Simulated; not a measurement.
In₂HgTe₄ (I-4, No. 82), treated with HSE06 (plane waves, PAW).

Run with plane-wave cutoff 460 eV, 6×6×6 k mesh, Fermi–Dirac smearing 0.01 eV, scalar-relativistic PAW data made under PBE.

Cell (measured lattice):

```yaml
crystal:
  lattice:
    - [-3.09300, 3.09300, 6.18500]
    - [3.09300, -3.09300, 6.18500]
    - [3.09300, 3.09300, -6.18500]
  atoms:
    - { symbol: In, position: [0.75000, 0.25000, 0.50000] }
    - { symbol: Hg, position: [0.00000, 0.00000, 0.00000] }
    - { symbol: Te, position: [0.36500, 0.40500, 0.50000] }
    - { symbol: Te, position: [0.59500, 0.09500, 0.96000] }
    - { symbol: Te, position: [0.90500, 0.86500, 0.50000] }
    - { symbol: Te, position: [0.13500, 0.63500, 0.04000] }
    - { symbol: In, position: [0.50000, 0.50000, 0.00000] }
```

Q: Predict the band gap.

A: 
- band gap = 1.49 eV (on the SCF k mesh)

Measured, for comparison: band gap 0.86 eV (temperature not stated, no zero-point or thermal correction; as tabulated in Kim et al. (2020), doi:10.1038/s41597-020-00723-8).

Note: cell and atoms aren't relaxed at this level (largest force component 0.35 eV/Å, pressure 3.4 GPa).

Spin–orbit coupling is not included; with these elements it can move the gap by several tenths of an eV or more.

Static lattice: no zero-point or thermal effects.
